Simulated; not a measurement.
# SiH₃S (doublet): correlated methods under varied settings at a displaced geometry (v2)

What do other methods and options give for SiH₃S (doublet) at this geometry, and how long do they take?

Method: the settings change from run to run; program: unnamed code, Gaussian basis.

22 further runs of the same task are left out: 1 for a known fault of the program, 7 that didn't finish, 14 set aside as unsound or not needed.

## 1. The geometry

The geometry is a PBE0/def2-TZVP stationary point (not a proven minimum) with its atoms shifted at random (size 0.100 Å).

5 atoms, charge 0, spin multiplicity 2.

Atoms are counted from 1 here; the program's logs count them from 0.

Bond lengths: Si1–S2 2.116 Å, Si1–H3 1.470 Å, Si1–H4 1.525 Å, Si1–H5 1.591 Å. Angles: S2–Si1–H3 103.4°, S2–Si1–H4 116.3°, S2–Si1–H5 103.7°, H3–Si1–H4 114.8°, H3–Si1–H5 109.5°, H4–Si1–H5 108.4°.

Coordinates:

```xyz
5
H3SSi
Si    0.08690   -0.00123    1.04794
S    -0.07797    0.00282   -1.06116
H    -0.00127    1.42320    1.39849
H     1.29338   -0.72978    1.63121
H    -1.23300   -0.74877    1.52832
```

## 2. MRCISD+Q(13,8)/STO-3G

Input file in.yaml:

```yaml
crystal:
  periodic: [false, false, false]
  atoms:
    - {symbol: Si, position_ang: [0.086901, -0.001232, 1.047940]}
    - {symbol: S, position_ang: [-0.077974, 0.002819, -1.061161]}
    - {symbol: H, position_ang: [-0.001265, 1.423202, 1.398489]}
    - {symbol: H, position_ang: [1.293376, -0.729779, 1.631207]}
    - {symbol: H, position_ang: [-1.233003, -0.748765, 1.528323]}
basis:
  gaussian: {orbitals: STO-3G}
magnetization: {spin_polarized: false, initial_magnetization: 1}
correlation: {method: fic_mrcisd_q, electrons: valence, active_space: {window: {electrons: 13, orbitals: 8}, states: [{multiplicity: 2, weights: [1, 1, 0.5]}, {multiplicity: 4, weights: [1]}], root: 2}}
```

On the command line:

```console
$ dft run in.yaml --threads 1 --pin off --events-out ev --progress --plain --max-ram 2393MiB
```

The log of the run (excerpt; [...] marks lines left out):

```text
Functional definition: HF
  name "HF"
  cite "Fock, Z. Phys. 61, 126 (1930) doi:10.1007/BF01340294"
  parent pbe
[...]
356 factors; integrals over basis functions are off by at most 3.2e-8 eV
[...]
mean field -18517.21123999 eV, -680.4949616531 hartree, gradient 6.3e-6 eV, S^2 0.750000; 4 other end points of the search recorded, 0 dependent functions left out
reference -18517.21123999 eV, -680.4949616531 hartree; 17, 16 occupied and 4, 5 virtual orbitals, 356 factors
state -18517.61944116 eV, -680.5099627692 hartree
state -18517.56461796 eV, -680.5079480538 hartree
state -18513.57019668 eV, -680.3611557795 hartree
contracted CI cycle   1: correlation 0.00000000 eV, 0.0000000000 hartree, residual 7.66e0 eV
contracted CI cycle   2: correlation -1.57334474 eV, -0.0578193527 hartree, residual 1.94e0 eV
contracted CI cycle   3: correlation -1.66613908 eV, -0.0612294819 hartree, residual 3.61e-1 eV
contracted CI cycle   4: correlation -1.66931487 eV, -0.0613461898 hartree, residual 6.95e-2 eV
contracted CI cycle   5: correlation -1.66944101 eV, -0.0613508254 hartree, residual 2.03e-2 eV
contracted CI cycle   6: correlation -1.66945218 eV, -0.0613512362 hartree, residual 4.95e-3 eV
contracted CI cycle   7: correlation -1.66945277 eV, -0.0613512579 hartree, residual 1.03e-3 eV
state -18517.61944116 eV, -680.5099627692 hartree; corrected -18519.37279227 eV, -680.5743972341 hartree
[...]
contracted CI cycle   2: correlation -1.67706658 eV, -0.0616310602 hartree, residual 1.83e0 eV
contracted CI cycle   3: correlation -1.76463337 eV, -0.0648490803 hartree, residual 3.21e-1 eV
contracted CI cycle   4: correlation -1.76733304 eV, -0.0649482912 hartree, residual 6.19e-2 eV
contracted CI cycle   5: correlation -1.76745259 eV, -0.0649526848 hartree, residual 1.67e-2 eV
contracted CI cycle   6: correlation -1.76746188 eV, -0.0649530259 hartree, residual 4.64e-3 eV
contracted CI cycle   7: correlation -1.76746255 eV, -0.0649530505 hartree, residual 1.15e-3 eV
state -18513.57019668 eV, -680.3611557795 hartree; corrected -18515.44318731 eV, -680.4299869153 hartree
state -18510.40336590 eV, -680.2447768949 hartree
contracted CI cycle   1: correlation 0.00000000 eV, 0.0000000000 hartree, residual 7.72e0 eV
contracted CI cycle   2: correlation -1.60681943 eV, -0.0590495249 hartree, residual 2.04e0 eV
contracted CI cycle   3: correlation -1.73159354 eV, -0.0636348891 hartree, residual 4.04e-1 eV
contracted CI cycle   4: correlation -1.73729878 eV, -0.0638445526 hartree, residual 1.45e-1 eV
contracted CI cycle   5: correlation -1.73843844 eV, -0.0638864345 hartree, residual 6.44e-2 eV
contracted CI cycle   6: correlation -1.73862098 eV, -0.0638931425 hartree, residual 2.50e-2 eV
contracted CI cycle   7: correlation -1.73864627 eV, -0.0638940718 hartree, residual 8.90e-3 eV
contracted CI cycle   8: correlation -1.73864952 eV, -0.0638941915 hartree, residual 3.31e-3 eV
contracted CI cycle   9: correlation -1.73865015 eV, -0.0638942145 hartree, residual 1.43e-3 eV
state -18510.40336590 eV, -680.2447768949 hartree; corrected -18512.24216608 eV, -680.3123515551 hartree
Total energy: -18515.44318731 eV, -680.4299869153 hartree
```

It took 3.2 s on 1 thread of Intel Xeon Platinum 8488C, shared host; peak memory 0.27 GiB.

From the report: 224 determinants; active occupations (of the averaged states) 2.00, 2.00, 2.00, 2.00, 1.84, 1.43, 1.43, 0.31.

## 3. CASSCF(3,7)/6-31G*

in.yaml, as its differences from that of step 2:

```diff
@@ -9,4 +9,4 @@
 basis:
-  gaussian: {orbitals: STO-3G}
+  gaussian: {orbitals: "6-31G*"}
 magnetization: {spin_polarized: false, initial_magnetization: 1}
-correlation: {method: fic_mrcisd_q, electrons: valence, active_space: {window: {electrons: 13, orbitals: 8}, states: [{multiplicity: 2, weights: [1, 1, 0.5]}, {multiplicity: 4, weights: [1]}], root: 2}}
+correlation: {active_space: {window: {electrons: 3, orbitals: 7}, states: [{multiplicity: 2, weights: [0.5, 0.5]}], root: 1}}
```

The command is unchanged.

The log of the run:

```text
Functional definition: HF
  name "HF"
  cite "Fock, Z. Phys. 61, 126 (1930) doi:10.1007/BF01340294"
  parent pbe
  exchange = exact_x
  correlation = 0
800 factors; integrals over basis functions are off by at most 1.2e-7 eV
mean field evaluation 1: about -18724.2692 eV, gradient 1.2e1 eV
mean field evaluation 2: about -18724.3044 eV, gradient 1.2e1 eV
mean field evaluation 4: about -18725.7174 eV, gradient 1.7e0 eV
mean field evaluation 8: about -18725.7394 eV, gradient 8.4e-2 eV
mean field evaluation 16: about -18725.7435 eV, gradient 3.0e-6 eV
mean field evaluation 32: about -18725.6574 eV, gradient 8.3e-1 eV
mean field -18725.74354502 eV, -688.1583825146 hartree, gradient 3.0e-6 eV, S^2 0.750000; 4 other end points of the search recorded, 0 dependent functions left out
reference -18725.74354502 eV, -688.1583825146 hartree; 17, 16 occupied and 27, 28 virtual orbitals, 800 factors
state -18726.31570763 eV, -688.1794091027 hartree
state -18726.23377608 eV, -688.1763981737 hartree
Total energy: -18726.23377608 eV, -688.1763981737 hartree
```

Run time: 2.3 s. Hardware: 1 thread of Intel Xeon Platinum 8488C, shared host.

From the report: 147 determinants; active occupations (of the averaged states) 1.49, 1.49, 0.01, 0.01, 0.01, 0.01, 0.00.

## 4. CASSCF(5,3)/STO-3G

in.yaml, as its differences from that of step 3:

```diff
@@ -9,4 +9,5 @@
 basis:
-  gaussian: {orbitals: "6-31G*"}
+  gaussian: {orbitals: STO-3G}
 magnetization: {spin_polarized: false, initial_magnetization: 1}
-correlation: {active_space: {window: {electrons: 3, orbitals: 7}, states: [{multiplicity: 2, weights: [0.5, 0.5]}], root: 1}}
+correlation: {active_space: {window: {electrons: 5, orbitals: 3}}}
+scf: {lower_state_search: off}
```

Launched as before.

The log of the run:

```text
Functional definition: HF
  name "HF"
  cite "Fock, Z. Phys. 61, 126 (1930) doi:10.1007/BF01340294"
  parent pbe
  exchange = exact_x
  correlation = 0
these checks for a lower state are left out or cut short: stability, starts, cluster_reference, orbital_swaps, neighbouring_geometries, increment
227 factors; integrals over basis functions are off by at most 3.3e-5 eV
mean field evaluation 1: about -18515.9357 eV, gradient 1.4e1 eV
mean field evaluation 2: about -18515.9501 eV, gradient 1.4e1 eV
mean field evaluation 4: about -18517.2075 eV, gradient 6.0e-1 eV
mean field evaluation 8: about -18517.2111 eV, gradient 1.7e-3 eV
mean field -18517.21112365 eV, -680.4949573777 hartree, gradient 5.8e-6 eV, S^2 0.750000; 0 other end points of the search recorded, 0 dependent functions left out
reference -18517.21112365 eV, -680.4949573777 hartree; 17, 16 occupied and 4, 5 virtual orbitals, 227 factors
state -18517.21112365 eV, -680.4949573777 hartree
Total energy: -18517.21112365 eV, -680.4949573777 hartree
Checks for a lower state left out: stability, starts, cluster_reference, orbital_swaps, neighbouring_geometries, increment
```

Run time: 0.09 s. Hardware: 1 thread of Intel Xeon Platinum 8488C, shared host.

From the report: 3 determinants; active occupations 2.00, 2.00, 1.00. With so small a space the active step adds no correlation: the energy is the mean field's.

## 5. MP2 on UHF/def2-SVP

in.yaml, as its differences from that of step 4:

```diff
@@ -9,5 +9,5 @@
 basis:
-  gaussian: {orbitals: STO-3G}
-magnetization: {spin_polarized: false, initial_magnetization: 1}
-correlation: {active_space: {window: {electrons: 5, orbitals: 3}}}
-scf: {lower_state_search: off}
+  gaussian: {orbitals: def2-SVP}
+magnetization: {spin_polarized: true, initial_magnetization: 1}
+correlation: {method: mp2, electrons: all}
+output: {forces: true}
```

The command is unchanged.

The log of the run (excerpt; [...] marks lines left out):

```text
Functional definition: HF
  name "HF"
  cite "Fock, Z. Phys. 61, 126 (1930) doi:10.1007/BF01340294"
  parent pbe
[...]
481 factors; integrals over basis functions are off by at most 1.1e-3 eV
[...]
mean field -18720.92842975 eV, -687.9814302923 hartree, gradient 1.5e-6 eV, S^2 0.758251; 4 other end points of the search recorded, 0 dependent functions left out
reference -18720.92842975 eV, -687.9814302923 hartree; 17, 16 occupied and 34, 35 virtual orbitals, 481 factors
second order -6.08788252 eV of doubles, -0.00000000 eV of singles
[...]
Total energy: -18727.01631228 eV, -688.2051558486 hartree
Atom 0 at     0.086901    -0.001232     1.047940 Å, force    -1.139190    -1.328661     0.707552 eV/Å
Atom 1 at    -0.077974     0.002819    -1.061161 Å, force     0.129915    -0.105444    -0.414919 eV/Å
Atom 2 at    -0.001265     1.423202     1.398489 Å, force     0.201854     0.108912     0.342253 eV/Å
Atom 3 at     1.293376    -0.729779     1.631207 Å, force    -0.633174     0.559616    -0.299536 eV/Å
Atom 4 at    -1.233003    -0.748765     1.528323 Å, force     1.440596     0.765577    -0.335351 eV/Å
Dipole moment:     0.064389     0.028759     0.206375 e Å
```

It took 1.3 s on 1 thread of Intel Xeon Platinum 8488C, shared host.

From the report: ⟨S²⟩ of the determinant 0.758 (pure doublet: 0.75).

## 6. BCCD(T) on ROHF/STO-3G

in.yaml, as its differences from that of step 5:

```diff
@@ -9,5 +9,5 @@
 basis:
-  gaussian: {orbitals: def2-SVP}
-magnetization: {spin_polarized: true, initial_magnetization: 1}
-correlation: {method: mp2, electrons: all}
+  gaussian: {orbitals: STO-3G}
+magnetization: {spin_polarized: false, initial_magnetization: 1}
+correlation: {method: bccd_t, electrons: all}
 output: {forces: true}
```

Same command.

The log of the run (excerpt; [...] marks lines left out):

```text
Functional definition: HF
  name "HF"
  cite "Fock, Z. Phys. 61, 126 (1930) doi:10.1007/BF01340294"
  parent pbe
[...]
227 factors; integrals over basis functions are off by at most 3.3e-5 eV
[...]
mean field -18517.21112365 eV, -680.4949573777 hartree, gradient 6.8e-8 eV, S^2 0.750000; 6 other end points of the search recorded, 0 dependent functions left out
[...]
determinant -18517.21112365 eV, -680.4949573777 hartree, with singles and doubles -18519.41620101 eV, -680.5759924760 hartree
determinant -18517.15722481 eV, -680.4929766318 hartree, with singles and doubles -18519.35753832 eV, -680.5738366617 hartree
determinant -18517.21112365 eV, -680.4949573777 hartree, with singles and doubles -18519.41615216 eV, -680.5759906809 hartree
determinant -18517.15722481 eV, -680.4929766318 hartree, with singles and doubles -18519.35740558 eV, -680.5738317837 hartree
reference -18517.21112365 eV, -680.4949573777 hartree; 17, 16 occupied and 4, 5 virtual orbitals, 227 factors
second order -1.52055901 eV of doubles, -0.00934638 eV of singles
cycle   1  -2.20458953 eV  change    4.4e-4 eV  update   3.2e-3
[...]
cycle  20  -2.20303553 eV  change   -2.3e-8 eV  update   1.7e-8
perturbative correction -0.02612866 eV, -0.0009602104 hartree
[...]
Total energy: -18519.44028784 eV, -680.5768776506 hartree
Atom 0 at     0.086901    -0.001232     1.047940 Å, force    -1.612988    -1.584641     1.138119 eV/Å
Atom 1 at    -0.077974     0.002819    -1.061161 Å, force     0.235316    -0.141613    -0.479115 eV/Å
Atom 2 at    -0.001265     1.423202     1.398489 Å, force     0.271834    -0.518905     0.374895 eV/Å
Atom 3 at     1.293376    -0.729779     1.631207 Å, force    -1.197455     0.963067    -0.555570 eV/Å
Atom 4 at    -1.233003    -0.748765     1.528323 Å, force     2.303294     1.282091    -0.478329 eV/Å
Dipole moment:     0.066353     0.008915     0.156218 e Å
```

It took 2.8 s on 1 thread of Intel Xeon Platinum 8488C, shared host.

From the report: correlation -2.2292 eV; largest double amplitude 0.08.

## 7. BCCD/cc-pVDZ

in.yaml, as its differences from that of step 6:

```diff
@@ -9,5 +9,7 @@
 basis:
-  gaussian: {orbitals: STO-3G}
-magnetization: {spin_polarized: false, initial_magnetization: 1}
-correlation: {method: bccd_t, electrons: all}
+  gaussian: {orbitals: cc-pVDZ}
+magnetization: {spin_polarized: true, initial_magnetization: 1}
+hamiltonian: {xc: {name: r2SCAN}}
+correlation: {method: bccd, electrons: outside_noble_gas}
+scf: {lower_state_search: full}
 output: {forces: true}
```

Launched as before.

The log of the run (excerpt; [...] marks lines left out):

```text
Functional definition: r2SCAN
  name "r2SCAN"
  cite "Furness, Kaplan, Ning, Perdew & Sun, J. Phys. Chem. Lett. 11, 8208 (2020) doi:10.1021/acs.jpclett.0c02405"
  cite "Furness, Kaplan, Ning, Perdew & Sun, J. Phys. Chem. Lett. 11, 9248 (2020) doi:10.1021/acs.jpclett.0c03077"
  parent r2scan
[...]
503 factors; integrals over basis functions are off by at most 1.1e-3 eV
[...]
mean field -18759.41297888 eV, -689.3957113871 hartree, gradient 3.6e-6 eV, S^2 0.755364; 7 other end points of the search recorded, 0 dependent functions left out
10 core orbitals not correlated: weight in the atoms' cores, before any rotation towards them, 1.000 or more for the frozen orbitals, at most 0.000 for the correlated occupied ones
reference -18726.45439662 eV, -688.1845058291 hartree; 7, 6 occupied and 34, 35 virtual orbitals, 503 factors
second order -5.99215867 eV of doubles, -0.24662193 eV of singles
cycle   1  -6.88690625 eV  change   -6.5e-1 eV  update   6.3e-2
[...]
cycle  27  -7.14891640 eV  change   -3.0e-8 eV  update   5.1e-8
[...]
Total energy: -18733.60331302 eV, -688.4472236613 hartree
Atom 0 at     0.086901    -0.001232     1.047940 Å, force    -1.054561    -1.297662     1.037365 eV/Å
Atom 1 at    -0.077974     0.002819    -1.061161 Å, force     0.089212    -0.109193    -0.895573 eV/Å
Atom 2 at    -0.001265     1.423202     1.398489 Å, force     0.172977     0.303308     0.374806 eV/Å
Atom 3 at     1.293376    -0.729779     1.631207 Å, force    -0.447345     0.439860    -0.233288 eV/Å
Atom 4 at    -1.233003    -0.748765     1.528323 Å, force     1.239718     0.663687    -0.283310 eV/Å
Dipole moment:     0.061903     0.025781     0.213709 e Å
```

Wall time 19 s (1 thread of Intel Xeon Platinum 8488C, shared host); peak memory 0.25 GiB.

From the report: ⟨S²⟩ of the determinant 0.755 (pure doublet: 0.75); correlation -7.1489 eV; largest double amplitude 0.03.

## 8. All runs side by side

Where basis and cores are those of an earlier UCCSDT(Q)/cc-pVDZ run (-18733.8738 eV), and the state is the same kind, the miss against it is given.

```csv
level,correlated,functions,energy (eV),from UCCSDT(Q) (meV),time
"MRCISD+Q(13,8)/STO-3G (excited root 2 of an average)",valence,21,-18515.4432,,3.2 s
"CASSCF(3,7)/6-31G* (excited root 1 of an average)",,44,-18726.2338,,2.3 s
"CASSCF(5,3)/STO-3G",,21,-18517.2111,,0.09 s
MP2 on UHF/def2-SVP,all,51,-18727.0163,,1.3 s
BCCD(T) on ROHF/STO-3G,all,21,-18519.4403,,2.8 s
BCCD/cc-pVDZ (on r2SCAN orbitals),outside noble gas,51,-18733.6033,270.4,19 s
```

## 9. Results

| quantity | value |
| --- | --- |
| runs | 6 |
| quickest | CASSCF(5,3)/STO-3G, 0.09 s |
| slowest | BCCD/cc-pVDZ (on r2SCAN orbitals), 19 s |

What this shows: Total energies in different bases, with other cores or another treatment of relativity can't be set against each other. BCCD/cc-pVDZ (on r2SCAN orbitals) took 211 times as long as CASSCF(5,3)/STO-3G; the jobs differ in more than the method. Cores frozen from Kohn-Sham orbitals shift the total energy.
